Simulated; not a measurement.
# BNH (quartet): correlated methods under varied settings at scale of all distances = 1.749

What do other methods and options give for BNH (quartet) at this geometry, and how long do they take?

Program: an electronic-structure code, Gaussian basis. Level of theory: the settings change from run to run. These are calculated values, not measurements.

13 further runs of the same task are left out: 1 for a mislabelled method, 10 that didn't finish, 2 set aside as unsound or not needed.

### Step 1. The system

The geometry derives from a PBE0/def2-TZVP stationary point (not a proven minimum). All distances are scaled together.

3 atoms, charge 0, spin multiplicity 4.

Atoms are counted from 1 here; the program's logs count them from 0.

No contacts short enough for the rule that draws bonds.

### Step 2. CASCI(5,6)/def2-SVP

Input file in.yaml:

```yaml
crystal:
  periodic: [false, false, false]
  atoms:
    - {symbol: B, position_ang: [0.000000, 0.139486, 1.510743]}
    - {symbol: N, position_ang: [0.000000, -0.205712, -1.028284]}
    - {symbol: H, position_ang: [0.000000, 1.362549, -1.914576]}
basis:
  gaussian: {orbitals: def2-SVP}
magnetization: {spin_polarized: false, initial_magnetization: 3}
correlation: {active_space: {window: {electrons: 5, orbitals: 6}, fixed_orbitals: true}}
accuracy: high
scf: {lower_state_search: off}
```

Run with:

```
$ dft run in.yaml --threads 1 --pin off --events-out ev --progress --plain --max-ram 2393MiB
```

Standard output:

```text
Functional definition: HF
  name "HF"
  cite "Fock, Z. Phys. 61, 126 (1930) doi:10.1007/BF01340294"
  parent pbe
  exchange = exact_x
  correlation = 0
these checks for a lower state are left out or cut short: stability, starts, cluster_reference, orbital_swaps, neighbouring_geometries, increment
670 factors; integrals over basis functions are off by at most 2.9e-9 eV
mean field evaluation 1: about -2153.3431 eV, gradient 1.2e1 eV
mean field evaluation 2: about -2153.3458 eV, gradient 1.2e1 eV
mean field evaluation 4: about -2155.2133 eV, gradient 1.2e1 eV
mean field evaluation 8: about -2156.8214 eV, gradient 7.3e-1 eV
mean field evaluation 16: about -2156.8253 eV, gradient 1.5e-8 eV
mean field -2156.82530753 eV, -79.2618681031 hartree, gradient 2.2e-8 eV, S^2 3.750000; 0 other end points of the search recorded, 0 dependent functions left out
reference -2156.82530753 eV, -79.2618681031 hartree; 8, 5 occupied and 25, 28 virtual orbitals, 670 factors
state -2157.87041588 eV, -79.3002751263 hartree
Total energy: -2157.87041588 eV, -79.3002751263 hartree
Checks for a lower state left out: stability, starts, cluster_reference, orbital_swaps, neighbouring_geometries, increment
```

Run time: 0.21 s. Hardware: 1 thread of Arm Neoverse V1, shared host.

From the report: 44 determinants; active occupations 1.82, 1.00, 1.00, 1.00, 0.18, 0.00.

### Step 3. BCCD(T) on UHF/def2-mTZVP

Input file in.yaml:

```yaml
crystal:
  periodic: [false, false, false]
  atoms:
    - {symbol: B, position_ang: [0.000000, 0.139486, 1.510743]}
    - {symbol: N, position_ang: [0.000000, -0.205712, -1.028284]}
    - {symbol: H, position_ang: [0.000000, 1.362549, -1.914576]}
basis:
  gaussian: {orbitals: def2-mTZVP}
magnetization: {spin_polarized: true, initial_magnetization: 3}
correlation: {method: bccd_t, electrons: valence}
```

The command is unchanged.

Standard output, shortened:

```text
Functional definition: HF
  name "HF"
  cite "Fock, Z. Phys. 61, 126 (1930) doi:10.1007/BF01340294"
  parent pbe
[...]
363 factors; integrals over basis functions are off by at most 3.0e-4 eV
[...]
mean field -2161.39002597 eV, -79.4296184118 hartree, gradient 1.1e-10 eV, S^2 4.548517; 27 other end points of the search recorded, 0 dependent functions left out
determinant -2161.39002597 eV, -79.4296184118 hartree, with singles and doubles -2165.97520347 eV, -79.5981205769 hartree
determinant -2161.38899071 eV, -79.4295803666 hartree, with singles and doubles -2165.97726166 eV, -79.5981962138 hartree
determinant -2160.83967975 eV, -79.4093935612 hartree, with singles and doubles -2165.49312133 eV, -79.5804043848 hartree
determinant -2160.42877282 eV, -79.3942930101 hartree, with singles and doubles -2164.90407122 eV, -79.5587571928 hartree
[...]
determinant -2161.39002597 eV, -79.4296184118 hartree, with singles and doubles -2166.04369263 eV, -79.6006375071 hartree
determinant -2161.38899071 eV, -79.4295803666 hartree, with singles and doubles -2166.04832610 eV, -79.6008077839 hartree
determinant -2160.83967975 eV, -79.4093935612 hartree, with singles and doubles -2165.55783012 eV, -79.5827823890 hartree
determinant -2160.06751498 eV, -79.3810170291 hartree, with singles and doubles -2165.80778270 eV, -79.5919679769 hartree
2 core orbitals not correlated: weight in the atoms' cores, before any rotation towards them, 1.000 or more for the frozen orbitals, at most 0.000 for the correlated occupied ones
reference -2161.38899071 eV, -79.4295803666 hartree; 6, 3 occupied and 33, 36 virtual orbitals, 363 factors
second order -3.34858640 eV of doubles, -0.00000000 eV of singles
cycle   1  -4.71970697 eV  change   -6.0e-2 eV  update   4.1e-2
[...]
cycle  20  -4.64809500 eV  change   -8.7e-6 eV  update   8.8e-6
perturbative correction -0.17963801 eV, -0.0066015752 hartree
Total energy: -2166.21672373 eV, -79.6069962825 hartree
```

It took 12 s on 1 thread of Arm Neoverse V1, shared host.

From the report: ⟨S²⟩ of the determinant 4.549 (pure quartet: 3.75); correlation -4.8277 eV; largest double amplitude 0.09. The determinant is far from a pure spin state, so its energy mixes those of several spin states (harmless only where they are near-degenerate, as at dissociation).

### Step 4. CISD/cc-pVDZ

Input file in.yaml:

```yaml
crystal:
  periodic: [false, false, false]
  atoms:
    - {symbol: B, position_ang: [0.000000, 0.139486, 1.510743]}
    - {symbol: N, position_ang: [0.000000, -0.205712, -1.028284]}
    - {symbol: H, position_ang: [0.000000, 1.362549, -1.914576]}
basis:
  gaussian: {orbitals: cc-pVDZ, fitting: {mean_field: def2-universal-jkfit}}
magnetization: {spin_polarized: false, initial_magnetization: 3}
correlation: {active_space: {ras: {orbitals: [5, 3, 25], electrons: 13, max_holes: 2, max_particles: 2}, fixed_orbitals: true}}
```

Launched as before.

Standard output:

```text
Functional definition: HF
  name "HF"
  cite "Fock, Z. Phys. 61, 126 (1930) doi:10.1007/BF01340294"
  parent pbe
  exchange = exact_x
  correlation = 0
170 factors; integrals over basis functions are off by at most 5.9e-1 eV
mean field evaluation 1: about -2155.7872 eV, gradient 1.2e1 eV
mean field evaluation 2: about -2129.4064 eV, gradient 5.7e1 eV
mean field evaluation 4: about -2158.4695 eV, gradient 8.0e0 eV
mean field evaluation 8: about -2159.1485 eV, gradient 3.7e-1 eV
mean field evaluation 16: about -2159.1521 eV, gradient 4.6e-3 eV
mean field evaluation 32: about -2158.4897 eV, gradient 6.0e0 eV
mean field evaluation 64: about -2159.1074 eV, gradient 8.3e-1 eV
mean field evaluation 96: about -2156.4058 eV, gradient 3.2e0 eV
mean field evaluation 128: about -2159.1536 eV, gradient 3.3e-4 eV
mean field -2159.15357162 eV, -79.3474302301 hartree, gradient 1.8e-9 eV, S^2 3.750000; 14 other end points of the search recorded, 0 dependent functions left out
reference -2159.15357162 eV, -79.3474302301 hartree; 8, 5 occupied and 25, 28 virtual orbitals, 170 factors
state -2165.05654788 eV, -79.5643606064 hartree
Total energy: -2165.05654788 eV, -79.5643606064 hartree
```

It took 10 s on 1 thread of Arm Neoverse V1, shared host.

From the report: 106,069 determinants.

### Step 5. CASSCF(9,8)/def2-SVP

Input file in.yaml:

```yaml
crystal:
  periodic: [false, false, false]
  atoms:
    - {symbol: B, position_ang: [0.000000, 0.139486, 1.510743]}
    - {symbol: N, position_ang: [0.000000, -0.205712, -1.028284]}
    - {symbol: H, position_ang: [0.000000, 1.362549, -1.914576]}
basis:
  gaussian: {orbitals: def2-SVP, point_charges: [{charge: -1.00, position_ang: [4.536, -0.723, -0.720]}]}
magnetization: {spin_polarized: false, initial_magnetization: 3}
correlation: {active_space: {window: {electrons: 9, orbitals: 8}}}
accuracy: high
```

The command is unchanged.

Standard output:

```text
Functional definition: HF
  name "HF"
  cite "Fock, Z. Phys. 61, 126 (1930) doi:10.1007/BF01340294"
  parent pbe
  exchange = exact_x
  correlation = 0
670 factors; integrals over basis functions are off by at most 3.0e-9 eV
mean field evaluation 1: about -2153.3972 eV, gradient 1.2e1 eV
mean field evaluation 2: about -2153.3998 eV, gradient 1.2e1 eV
mean field evaluation 4: about -2155.3001 eV, gradient 1.2e1 eV
mean field evaluation 8: about -2156.8757 eV, gradient 1.1e0 eV
mean field evaluation 16: about -2156.8847 eV, gradient 2.8e-8 eV
mean field evaluation 32: about -2156.8836 eV, gradient 2.7e-1 eV
mean field evaluation 64: about -2156.8847 eV, gradient 2.5e-2 eV
mean field evaluation 96: about -2155.8124 eV, gradient 4.2e-1 eV
mean field evaluation 128: about -2156.8847 eV, gradient 1.4e-5 eV
mean field -2156.88466517 eV, -79.2640494561 hartree, gradient 2.4e-8 eV, S^2 3.750000; 11 other end points of the search recorded, 0 dependent functions left out
reference -2156.88466517 eV, -79.2640494561 hartree; 8, 5 occupied and 25, 28 virtual orbitals, 670 factors
state -2159.75164365 eV, -79.3694089718 hartree
Total energy: -2159.75164365 eV, -79.3694089718 hartree
```

Run time: 3.6 s. Hardware: 1 thread of Arm Neoverse V1, shared host.

From the report: 1,568 determinants; active occupations 2.00, 1.93, 1.68, 1.00, 1.00, 1.00, 0.32, 0.07.

### Step 6. CCSDT(Q)/B on UHF/6-31G

Input file in.yaml:

```yaml
crystal:
  periodic: [false, false, false]
  atoms:
    - {symbol: B, position_ang: [0.000000, 0.139486, 1.510743]}
    - {symbol: N, position_ang: [0.000000, -0.205712, -1.028284]}
    - {symbol: H, position_ang: [0.000000, 1.362549, -1.914576]}
basis:
  gaussian: {orbitals: 6-31G}
magnetization: {spin_polarized: true, initial_magnetization: 3}
correlation: {method: ccsdt_q_b, electrons: outside_noble_gas}
scf: {omitted_lower_state_checks: [cluster_reference]}
output: {forces: true}
```

The command is unchanged.

Standard output, shortened:

```text
Functional definition: HF
  name "HF"
  cite "Fock, Z. Phys. 61, 126 (1930) doi:10.1007/BF01340294"
  parent pbe
[...]
459 factors; integrals over basis functions are off by at most 6.5e-8 eV
[...]
mean field -2160.58317466 eV, -79.3999671730 hartree, gradient 2.1e-10 eV, S^2 4.547696; 19 other end points of the search recorded, 0 dependent functions left out
2 core orbitals not correlated: weight in the atoms' cores, before any rotation towards them, 1.000 or more for the frozen orbitals, at most 0.000 for the correlated occupied ones
reference -2160.58317466 eV, -79.3999671730 hartree; 6, 3 occupied and 12, 15 virtual orbitals, 459 factors
second order -1.54833363 eV of doubles, -0.00000000 eV of singles
cycle   1  -1.99296230 eV  change   -4.4e-1 eV  update   7.6e-2
[...]
cycle  14  -2.78085924 eV  change   -1.5e-9 eV  update   1.0e-9
perturbative correction -0.00492230 eV, -0.0001808910 hartree
[...]
Total energy: -2163.36895620 eV, -79.5023427564 hartree
Atom 0 at     0.000000     0.139486     1.510743 Å, force     0.000000     0.035896     0.113358 eV/Å
Atom 1 at     0.000000    -0.205712    -1.028284 Å, force    -0.000000     1.665259    -1.107918 eV/Å
Atom 2 at     0.000000     1.362549    -1.914576 Å, force     0.000000    -1.701155     0.994560 eV/Å
Dipole moment:    -0.000000     0.077693    -0.100761 e Å
Checks for a lower state left out: cluster_reference
```

Wall time 26 s (1 thread of Arm Neoverse V1, shared host).

From the report: ⟨S²⟩ of the determinant 4.548 (pure quartet: 3.75); correlation -2.7858 eV; T1 0.070; largest double amplitude 0.22. The determinant is far from a pure spin state, so its energy mixes those of several spin states (harmless only where they are near-degenerate, as at dissociation).

### Step 7. BCCD(T) on UHF/cc-pVDZ

Input file in.yaml:

```yaml
crystal:
  periodic: [false, false, false]
  atoms:
    - {symbol: B, position_ang: [0.000000, 0.139486, 1.510743]}
    - {symbol: N, position_ang: [0.000000, -0.205712, -1.028284]}
    - {symbol: H, position_ang: [0.000000, 1.362549, -1.914576]}
basis:
  gaussian: {orbitals: cc-pVDZ}
magnetization: {spin_polarized: true, initial_magnetization: 3}
correlation: {method: bccd_t, electrons: all}
accuracy: high
output: {forces: true}
```

Same command.

Standard output, shortened:

```text
Functional definition: HF
  name "HF"
  cite "Fock, Z. Phys. 61, 126 (1930) doi:10.1007/BF01340294"
  parent pbe
[...]
640 factors; integrals over basis functions are off by at most 3.2e-9 eV
[...]
mean field -2161.08250982 eV, -79.4183174016 hartree, gradient 2.8e-8 eV, S^2 4.542227; 32 other end points of the search recorded, 0 dependent functions left out
determinant -2161.08250982 eV, -79.4183174016 hartree, with singles and doubles -2165.68179714 eV, -79.5873380930 hartree
determinant -2161.08140730 eV, -79.4182768846 hartree, with singles and doubles -2165.68292233 eV, -79.5873794432 hartree
determinant -2160.49089765 eV, -79.3965760552 hartree, with singles and doubles -2165.13590394 eV, -79.5672768880 hartree
determinant -2160.08814364 eV, -79.3817751185 hartree, with singles and doubles -2164.39912526 eV, -79.5402007708 hartree
[...]
determinant -2159.82709793 eV, -79.3721818656 hartree, with singles and doubles -2165.54261588 eV, -79.5822232762 hartree
determinant -2159.78633611 eV, -79.3706838963 hartree, with singles and doubles -2165.53458840 eV, -79.5819282717 hartree
reference -2161.08140730 eV, -79.4182768846 hartree; 8, 5 occupied and 25, 28 virtual orbitals, 640 factors
second order -3.29037571 eV of doubles, -0.00000000 eV of singles
cycle   1  -4.74079837 eV  change   -6.7e-2 eV  update   4.3e-2
[...]
cycle  48  -4.66535342 eV  change  -4.9e-10 eV  update  6.0e-10
perturbative correction -0.16404151 eV, -0.0060284143 hartree
[...]
Total energy: -2165.91080223 eV, -79.5957538747 hartree
Atom 0 at     0.000000     0.139486     1.510743 Å, force     0.000000     0.014945     0.051001 eV/Å
Atom 1 at     0.000000    -0.205712    -1.028284 Å, force    -0.000000     2.178953    -1.303838 eV/Å
Atom 2 at     0.000000     1.362549    -1.914576 Å, force     0.000000    -2.193899     1.252837 eV/Å
Dipole moment:    -0.000000     0.072454    -0.134323 e Å
```

It took 25 s on 1 thread of Arm Neoverse V1, shared host.

From the report: ⟨S²⟩ of the determinant 4.543 (pure quartet: 3.75); correlation -4.8294 eV; largest double amplitude 0.08. The determinant is far from a pure spin state, so its energy mixes those of several spin states (harmless only where they are near-degenerate, as at dissociation).

### Step 8. The runs in one table

```tsv
level	correlated	functions	energy (eV)	time
CASCI(5,6)/def2-SVP		33	-2157.8704	0.21 s
BCCD(T) on UHF/def2-mTZVP	valence	41	-2166.2167	12 s
CISD/cc-pVDZ	all	33	-2165.0565	10 s
CASSCF(9,8)/def2-SVP (beside a point charge)		33	-2159.7516	3.6 s
CCSDT(Q)/B on UHF/6-31G	outside noble gas	20	-2163.3690	26 s
BCCD(T) on UHF/cc-pVDZ	all	33	-2165.9108	25 s
```

### Step 9. What came out

| quantity | value |
| --- | --- |
| runs | 6 |
| quickest | CASCI(5,6)/def2-SVP, 0.21 s |
| slowest | CCSDT(Q)/B on UHF/6-31G, 26 s |

What this shows: Total energies in different bases, with other cores or another treatment of relativity can't be set against each other. CCSDT(Q)/B on UHF/6-31G took 124 times as long as CASCI(5,6)/def2-SVP; the jobs differ in more than the method.
